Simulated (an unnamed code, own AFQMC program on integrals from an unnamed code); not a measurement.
# NHO (singlet): quantum Monte Carlo beside coupled cluster at distance N1–O2 = 1.242 Å, cc-pVDZ, part 2 of 3

unnamed code, Gaussian basis, and an in-house AFQMC program on its integrals; all values are calculated; cc-pVDZ, frozen cores. Earlier steps stand in the parts before.

**13. Phaseless AFQMC, CISD trial on RHF (settings varied)**

It reads the integrals that the CCSD(T) run on this determinant wrote.

The run is started by

```console
$ afqmc ham --method phaseless --trial cisd --walkers 80 --populations 1 --least-time 40 --time-step 0.005 --steps-per-block 50 --equilibration-blocks 24 --max-blocks 160 --target-error 0.00084 --factor-cut 0.0001 --seed 3626 --release-times 0.3,0.6,0.9,1.2 --release-step 0.1 --release-every 4 --taylor-order 6
```

What it wrote:

```text
orbitals 31  electrons 6 6  factors 197 of 312
reference energy -129.74511671 Eh
CCSD correlation -0.34488441 Eh in 13 cycles, weight of the determinant in the CISD state 0.8810
energy of the start -130.090001 Eh
 block  time / (1/Eh)  mean weight  energy / Eh
     1     0.250  0.9997  -130.089775
     2     0.500  1.0001  -130.089705
     3     0.750  0.9997  -130.093191
     4     1.000  0.9996  -130.090158
     5     1.250  0.9975  -130.094045
     6     1.500  1.0000  -130.102485
     7     1.750  1.0015  -130.105679
     8     2.000  0.9993  -130.096450
     9     2.250  0.9988  -130.100494
    10     2.500  0.9984  -130.096386
    13     3.250  1.0015  -130.101166
    17     4.250  0.9990  -130.100239
    21     5.250  1.0016  -130.103007
    25     6.250  0.9989  -130.091331
    29     7.250  1.0015  -130.107776
    33     8.250  0.9999  -130.093673
    37     9.250  0.9980  -130.092694
    41    10.250  1.0026  -130.096990
    45    11.250  1.0023  -130.104015
    49    12.250  1.0002  -130.089603
    53    13.250  0.9959  -130.098336
    57    14.250  0.9992  -130.094017
    61    15.250  0.9969  -130.100290
    65    16.250  1.0016  -130.103467
    69    17.250  0.9989  -130.098684
    73    18.250  1.0012  -130.101561
    77    19.250  1.0031  -130.121524
    81    20.250  1.0016  -130.115419
    85    21.250  1.0014  -130.119307
    89    22.250  1.0021  -130.099974
    93    23.250  0.9985  -130.103268
    97    24.250  0.9995  -130.099607
   101    25.250  0.9992  -130.093755
   105    26.250  1.0013  -130.097907
   109    27.250  0.9990  -130.105496
   113    28.250  1.0028  -130.118157
   117    29.250  0.9974  -130.104298
   121    30.250  0.9990  -130.097465
   125    31.250  0.9988  -130.109554
   129    32.250  1.0033  -130.097148
   133    33.250  1.0017  -130.095843
   137    34.250  1.0004  -130.107014
   141    35.250  1.0020  -130.096658
   145    36.250  0.9983  -130.092604
   149    37.250  0.9997  -130.096448
   153    38.250  0.9999  -130.101284
   157    39.250  1.0006  -130.097350
   161    40.250  1.0024  -130.102060
   165    41.250  0.9993  -130.109874
   169    42.250  1.0003  -130.123750
   173    43.250  1.0031  -130.110573
   177    44.250  1.0020  -130.111708
   181    45.250  1.0043  -130.099562
blocks merged  error / Eh  count
     1  0.000575  160
     2  0.000664  80
     4  0.000773  40
     8  0.000827  20
    16  0.000981  10
released: time / (1/Eh)  energy / Eh  error  mean overlap
  0.30  -130.104760  0.001056  0.9878
  0.60  -130.103651  0.001104  0.9857
  0.90  -130.102535  0.001109  1.0091
  1.20  -130.101807  0.001353  1.0348
energy -130.102373 +/- 0.000827 Eh
```

Energy -3540.2659 ± 0.0225 eV. Caveats: constraint bias not in the error.

**14. Free-projection AFQMC, first-order trial on RHF (settings varied)**

It reads the integrals that the CCSD(T) run on this determinant wrote.

The run is started by

```console
$ afqmc ham --method free --trial mp1 --walkers 20 --time-step 0.08 --max-blocks 60 --target-error 0.00084 --factor-cut 1e-05 --seed 3961 --times 0.0,0.48,0.96,2.0,3.04,4.0 --taylor-order 4
```

What it wrote:

```text
orbitals 31  electrons 6 6  factors 232 of 312
reference energy -129.74511671 Eh
CCSD correlation -0.34488542 Eh in 13 cycles, weight of the determinant in the CISD state 0.8810
repeat  energy at the last time / Eh  error
    10  -130.113983  0.005442
    20  -130.110084  0.005417
    30  -130.105422  0.006239
    40  -130.103915  0.005501
    50  -130.104782  0.004828
    60  -130.102131  0.003924
time / (1/Eh)  energy / Eh  error  mean overlap
  0.00  -130.089319  0.000980  1.1017
  0.48  -130.098212  0.000909  1.1100
  0.96  -130.098052  0.001038  1.0972
  2.00  -130.105740  0.001893  1.0194
  3.04  -130.104125  0.002887  0.9551
  4.00  -130.102131  0.003924  0.9132
energy -130.102131 +/- 0.003924 Eh
```

Hardware: 1 thread of Intel Xeon Platinum 8488C (Sapphire Rapids), shared host.

Energy -3540.2593 ± 0.1068 eV. The run doesn't count as converged. Caveats: remainder of the start not in the error; error above the target.

**15. Phaseless AFQMC, first-order trial on RHF (settings varied)**

It reads the integrals that the CCSD(T) run on this determinant wrote.

The run is started by

```console
$ afqmc ham --method phaseless --trial mp1 --walkers 40 --populations 1 --least-time 40 --time-step 0.02 --steps-per-block 10 --equilibration-blocks 30 --max-blocks 5 --target-error 0.00084 --factor-cut 1e-05 --seed 6825 --taylor-order 6
```

What it wrote:

```text
orbitals 31  electrons 6 6  factors 232 of 312
reference energy -129.74511671 Eh
CCSD correlation -0.34488542 Eh in 13 cycles, weight of the determinant in the CISD state 0.8810
energy of the start -130.069277 Eh
 block  time / (1/Eh)  mean weight  energy / Eh
     1     0.200  1.0219  -130.070242
     2     0.400  0.9895  -130.081145
     3     0.600  1.0065  -130.074622
     4     0.800  1.0268  -130.080775
     5     1.000  0.9969  -130.088728
     6     1.200  1.0122  -130.091749
     7     1.400  0.9931  -130.096032
     8     1.600  0.9926  -130.090058
     9     1.800  1.0129  -130.094354
    10     2.000  1.0079  -130.094379
    11     2.200  1.0066  -130.097657
    12     2.400  1.0051  -130.094006
    13     2.600  0.9854  -130.095084
    14     2.800  1.0098  -130.106782
    15     3.000  1.0168  -130.107381
    16     3.200  1.0080  -130.089559
    17     3.400  1.0091  -130.103320
    18     3.600  1.0010  -130.096379
    19     3.800  1.0007  -130.098592
    20     4.000  0.9887  -130.099986
    21     4.200  0.9873  -130.100958
    22     4.400  0.9990  -130.100989
    23     4.600  0.9967  -130.097609
    24     4.800  0.9887  -130.109013
    25     5.000  0.9848  -130.105968
    26     5.200  1.0024  -130.121268
    27     5.400  0.9884  -130.115750
    28     5.600  0.9817  -130.102823
    29     5.800  1.0020  -130.093829
    30     6.000  1.0005  -130.095920
    31     6.200  0.9963  -130.110617
    32     6.400  1.0136  -130.101384
    33     6.600  1.0116  -130.100221
    34     6.800  0.9954  -130.104138
    35     7.000  1.0185  -130.109653
no energy: too few blocks
```

Hardware: 1 thread of Intel Xeon Platinum 8488C (Sapphire Rapids), shared host.

No energy. The run doesn't count as converged.

**16. UHF**

Input file in.yaml:

```yaml
crystal:
  periodic: [false, false, false]
  atoms:
    - {symbol: N, position_ang: [0.000000, 0.066533, 0.690604]}
    - {symbol: O, position_ang: [0.000000, -0.105972, -0.538841]}
    - {symbol: H, position_ang: [0.000000, 0.757574, -1.043675]}
basis:
  gaussian: {orbitals: cc-pVDZ}
magnetization: {spin_polarized: true, initial_magnetization: 0}
hamiltonian: {xc: hf}
output: {orbitals: {seedname: orbitals}}
```

The run is started by

```console
$ dft run in.yaml --threads 1 --pin off --events-out ev --progress --plain --max-ram 1382MiB
```

What it wrote (excerpt; [...] marks lines left out):

```text
Functional definition: HF
  name "HF"
  cite "Fock, Z. Phys. 61, 126 (1930) doi:10.1007/BF01340294"
  parent pbe
[...]
312 factors; integrals over basis functions are off by at most 1.4e-3 eV
[...]
mean field -3531.50943158 eV, -129.7805778676 hartree, gradient 8.1e-6 eV, S^2 0.942389; 5 other end points of the search recorded, 0 dependent functions left out
reference -3531.50943158 eV, -129.7805778676 hartree; 8, 8 occupied and 25, 25 virtual orbitals, 312 factors
Total energy: -3531.50943158 eV, -129.7805778676 hartree
```

Wall time 0.24 s (1 thread of Intel Xeon Platinum 8488C (Sapphire Rapids), shared host).

From the report: ⟨S²⟩ of the determinant 0.942 (pure singlet: 0.00). The determinant is far from a pure spin state, so its energy mixes those of several spin states (harmless only where they are near-degenerate, as at dissociation).

**17. CCSD(T) on UHF**

Changes to in.yaml since step 16:

```diff
@@ -9,3 +9,2 @@
 magnetization: {spin_polarized: true, initial_magnetization: 0}
-hamiltonian: {xc: hf}
-output: {orbitals: {seedname: orbitals}}
+correlation: {method: ccsd_t, electrons: outside_noble_gas, hamiltonian_folder: ham}
```

The command is unchanged.

What it wrote (excerpt; [...] marks lines left out):

```text
Functional definition: HF
  name "HF"
  cite "Fock, Z. Phys. 61, 126 (1930) doi:10.1007/BF01340294"
  parent pbe
[...]
312 factors; integrals over basis functions are off by at most 1.4e-3 eV
[...]
mean field -3531.50943158 eV, -129.7805778676 hartree, gradient 2.9e-6 eV, S^2 0.942389; 13 other end points of the search recorded, 0 dependent functions left out
determinant -3531.50943158 eV, -129.7805778676 hartree, with singles and doubles -3540.27652349 eV, -130.1027625526 hartree
[...]
reference -3531.50943158 eV, -129.7805778676 hartree; 6, 6 occupied and 25, 25 virtual orbitals, 312 factors
second order -8.11274282 eV of doubles, -0.00000000 eV of singles
cycle   1  -8.78299083 eV  change    1.2e-6 eV  update   2.6e-6
perturbative correction -0.26506379 eV, -0.0097409147 hartree
WARN: the results are in doubt because among natural orbitals full CI differs from the method by +0.298 eV
Total energy: -3540.55748621 eV, -130.1130877421 hartree
In doubt: among natural orbitals full CI differs from the method by +0.298 eV
```

Run time: 1.5 s. Hardware: 1 thread of Intel Xeon Platinum 8488C (Sapphire Rapids), shared host.

From the report: ⟨S²⟩ of the determinant 0.942 (pure singlet: 0.00); correlation -9.0481 eV; T1 0.034; largest double amplitude 0.07. The determinant is far from a pure spin state, so its energy mixes those of several spin states (harmless only where they are near-degenerate, as at dissociation). Mind the lines of doubt at the end of the log.

This run also writes the integrals to the folder ham.

**18. CCSDT(Q) on UHF**

Changes to in.yaml since step 17:

```diff
@@ -9,2 +9,2 @@
 magnetization: {spin_polarized: true, initial_magnetization: 0}
-correlation: {method: ccsd_t, electrons: outside_noble_gas, hamiltonian_folder: ham}
+correlation: {method: ccsdt_q, electrons: outside_noble_gas}
```

Same command.

What it wrote (excerpt; [...] marks lines left out):

```text
Functional definition: HF
  name "HF"
  cite "Fock, Z. Phys. 61, 126 (1930) doi:10.1007/BF01340294"
  parent pbe
[...]
576 factors; integrals over basis functions are off by at most 2.1e-7 eV
[...]
mean field -3531.50948902 eV, -129.7805799783 hartree, gradient 1.4e-6 eV, S^2 0.942390; 12 other end points of the search recorded, 0 dependent functions left out
determinant -3531.50948902 eV, -129.7805799783 hartree, with singles and doubles -3540.27658013 eV, -130.1027646342 hartree
[...]
second order -8.11276064 eV of doubles, -0.00000000 eV of singles
cycle   1  -8.33699071 eV  change   -2.2e-1 eV  update   8.8e-2
[...]
cycle  37  -9.32450110 eV  change    1.7e-7 eV  update   1.3e-7
perturbative correction -0.11448211 eV, -0.0042071400 hartree
WARN: the results are in doubt because among natural orbitals full CI differs from the method by +0.892 eV
Total energy: -3540.94847222 eV, -130.1274562131 hartree
In doubt: among natural orbitals full CI differs from the method by +0.892 eV
```

It took 15 s on 1 thread of Intel Xeon Platinum 8488C (Sapphire Rapids), shared host; peak memory 0.26 GiB.

From the report: ⟨S²⟩ of the determinant 0.942 (pure singlet: 0.00); correlation -9.4390 eV; T1 0.060; largest double amplitude 0.41. The determinant is far from a pure spin state, so its energy mixes those of several spin states (harmless only where they are near-degenerate, as at dissociation). The program marks this result as in doubt; its last lines say why.

**19. Phaseless AFQMC, CISD trial on UHF**

It reads the integrals that the CCSD(T) run on this determinant wrote.

The run is started by

```console
$ afqmc ham --method phaseless --trial cisd --walkers 90 --populations 1 --least-time 40 --time-step 0.005 --steps-per-block 50 --equilibration-blocks 28 --max-blocks 300 --target-error 0.00042 --factor-cut 1e-05 --start spin_pure --seed 1413 --release-times 0.24,0.51,0.99,1.62,2.4 --release-step 0.03 --release-every 4 --taylor-order 6
```

What it wrote:

```text
orbitals 31  electrons 6 6  factors 232 of 312
reference energy -129.78057787 Eh
CCSD correlation -0.32276887 Eh in 18 cycles, weight of the determinant in the CISD state 0.8727
energy of the start -130.085345 Eh
 block  time / (1/Eh)  mean weight  energy / Eh
     1     0.250  1.0030  -130.088385
     2     0.500  0.9990  -130.093264
     3     0.750  1.0010  -130.098588
     4     1.000  0.9995  -130.097303
     5     1.250  1.0018  -130.101450
     6     1.500  1.0005  -130.098495
     7     1.750  0.9990  -130.104265
     8     2.000  1.0029  -130.106353
     9     2.250  0.9992  -130.099797
    10     2.500  0.9997  -130.103003
    17     4.250  0.9990  -130.102437
    25     6.250  1.0026  -130.108068
    33     8.250  0.9989  -130.100372
    41    10.250  0.9985  -130.101392
    49    12.250  1.0009  -130.094768
    57    14.250  1.0008  -130.103655
    65    16.250  1.0008  -130.100565
    73    18.250  1.0059  -130.105542
    81    20.250  0.9977  -130.097483
    89    22.250  0.9993  -130.095465
    97    24.250  0.9999  -130.105759
   105    26.250  0.9971  -130.096486
   113    28.250  0.9967  -130.098877
   121    30.250  1.0035  -130.104779
   129    32.250  1.0028  -130.096355
   137    34.250  0.9980  -130.089004
   145    36.250  1.0020  -130.098220
   153    38.250  1.0004  -130.098263
   161    40.250  0.9994  -130.102023
   169    42.250  0.9995  -130.115846
   177    44.250  1.0011  -130.096606
   185    46.250  0.9989  -130.100031
   193    48.250  1.0028  -130.101452
   201    50.250  0.9992  -130.103297
   209    52.250  0.9990  -130.082474
   217    54.250  1.0016  -130.099160
   225    56.250  0.9989  -130.105353
   233    58.250  1.0029  -130.096916
   241    60.250  0.9983  -130.106255
   249    62.250  1.0010  -130.095254
   257    64.250  1.0005  -130.090836
   265    66.250  1.0009  -130.116568
   273    68.250  0.9989  -130.100483
   281    70.250  0.9997  -130.104768
   289    72.250  1.0008  -130.096892
   297    74.250  1.0026  -130.112067
   305    76.250  1.0016  -130.098037
   313    78.250  0.9988  -130.094244
   321    80.250  1.0003  -130.107637
blocks merged  error / Eh  count
     1  0.000402  300
     2  0.000471  150
     4  0.000584  75
     8  0.000625  37
    16  0.000707  18
    32  0.000869  9
released: time / (1/Eh)  energy / Eh  error  mean overlap
  0.24  -130.101072  0.000785  0.9982
  0.51  -130.101589  0.000549  0.9935
  0.99  -130.101487  0.000708  0.9938
  1.62  -130.101328  0.000750  0.9835
  2.40  -130.101340  0.001165  0.9736
energy -130.101116 +/- 0.000707 Eh
```

Energy -3540.2317 ± 0.0192 eV. Caveats: constraint bias not in the error; error above the target; large difference. The error still grows with block length (0.0170 to 0.0236 eV), so the bar may be too small.

**20. Phaseless AFQMC, single-determinant trial on UHF**

It reads the integrals that the CCSD(T) run on this determinant wrote.

The run is started by

```console
$ afqmc ham --method phaseless --trial hf --walkers 180 --populations 1 --least-time 40 --time-step 0.005 --steps-per-block 20 --equilibration-blocks 112 --max-blocks 600 --target-error 0.00126 --factor-cut 1e-05 --start spin_pure --seed 4963 --taylor-order 6
```

What it wrote:

```text
orbitals 31  electrons 6 6  factors 232 of 312
reference energy -129.78057787 Eh
CCSD correlation -0.32276887 Eh in 18 cycles, weight of the determinant in the CISD state 0.8727
energy of the start -129.767474 Eh
 block  time / (1/Eh)  mean weight  energy / Eh
     1     0.100  1.0009  -129.871009
     2     0.200  1.0029  -129.939998
     3     0.300  1.0019  -129.989325
     4     0.400  1.0000  -130.000752
     5     0.500  1.0014  -130.036696
     6     0.600  1.0024  -130.023103
     7     0.700  1.0020  -130.036411
     8     0.800  0.9991  -130.042346
     9     0.900  0.9998  -130.058880
    10     1.000  0.9988  -130.087929
    18     1.800  0.9991  -130.121132
    35     3.500  1.0012  -130.232296
    52     5.200  0.9991  -130.093763
    69     6.900  0.9999  -130.107329
    86     8.600  0.9990  -130.118694
   103    10.300  0.9969  -130.102916
   120    12.000  1.0028  -130.119720
   137    13.700  1.0007  -130.083679
   154    15.400  0.9983  -130.118178
   171    17.100  0.9995  -130.085065
   188    18.800  0.9977  -130.116008
   205    20.500  1.0011  -130.112247
   222    22.200  1.0006  -130.081079
   239    23.900  0.9998  -130.107791
   256    25.600  1.0002  -130.093399
   273    27.300  0.9995  -130.107308
   290    29.000  0.9978  -130.106806
   307    30.700  1.0029  -130.142051
   324    32.400  0.9991  -130.123003
   341    34.100  1.0004  -130.087127
   358    35.800  1.0024  -130.108591
   375    37.500  1.0025  -130.078434
   392    39.200  1.0005  -130.084823
   409    40.900  1.0025  -130.113072
   426    42.600  0.9998  -130.103720
   443    44.300  1.0004  -130.099429
   460    46.000  1.0024  -130.091705
   477    47.700  0.9998  -130.104512
   494    49.400  0.9983  -130.105040
   511    51.100  0.9986  -130.097054
   528    52.800  1.0023  -130.071639
   545    54.500  0.9989  -130.103429
   562    56.200  0.9981  -130.096564
   579    57.900  1.0002  -130.099172
   596    59.600  1.0013  -130.064302
   613    61.300  1.0011  -130.111299
   630    63.000  1.0000  -130.076772
   647    64.700  0.9996  -130.065789
   664    66.400  1.0000  -130.103963
   681    68.100  0.9977  -130.113543
   698    69.800  1.0011  -130.101291
blocks merged  error / Eh  count
     1  0.000942  600
     2  0.001212  300
     4  0.001485  150
     8  0.001798  75
    16  0.002001  37
    32  0.002241  18
    64  0.002177  9
energy -130.095778 +/- 0.002241 Eh
```

Energy -3540.0865 ± 0.0610 eV. Caveats: constraint bias not in the error; error above the target; large difference.

**21. Free-projection AFQMC, CISD trial on UHF**

It reads the integrals that the CCSD(T) run on this determinant wrote.

The run is started by

```console
$ afqmc ham --method free --trial cisd --walkers 90 --time-step 0.03 --max-blocks 80 --target-error 0.00042 --factor-cut 1e-05 --seed 9130 --times 0,0.21,0.42,0.81,1.2,1.8,2.4,3 --taylor-order 8
```

What it wrote:

```text
orbitals 31  electrons 6 6  factors 232 of 312
reference energy -129.78057787 Eh
CCSD correlation -0.32276887 Eh in 18 cycles, weight of the determinant in the CISD state 0.8727
repeat  energy at the last time / Eh  error
    10  -130.116634  0.002036
    20  -130.116477  0.001482
    30  -130.117948  0.001238
    40  -130.117956  0.001081
    50  -130.117641  0.001041
    60  -130.116681  0.000993
    70  -130.116057  0.000906
    80  -130.116139  0.000818
time / (1/Eh)  energy / Eh  error  mean overlap
  0.00  -130.103404  0.000256  1.1462
  0.21  -130.109931  0.000297  1.1487
  0.42  -130.113061  0.000326  1.1440
  0.81  -130.114129  0.000377  1.1395
  1.20  -130.114173  0.000472  1.1462
  1.80  -130.114865  0.000572  1.1632
  2.40  -130.115061  0.000674  1.1570
  3.00  -130.116139  0.000818  1.1402
energy -130.116139 +/- 0.000818 Eh
```

Energy -3540.6405 ± 0.0223 eV. Caveats: remainder of the start not in the error; start is not spin pure; error above the target; large difference.

(Continued in part 3 of 3.)
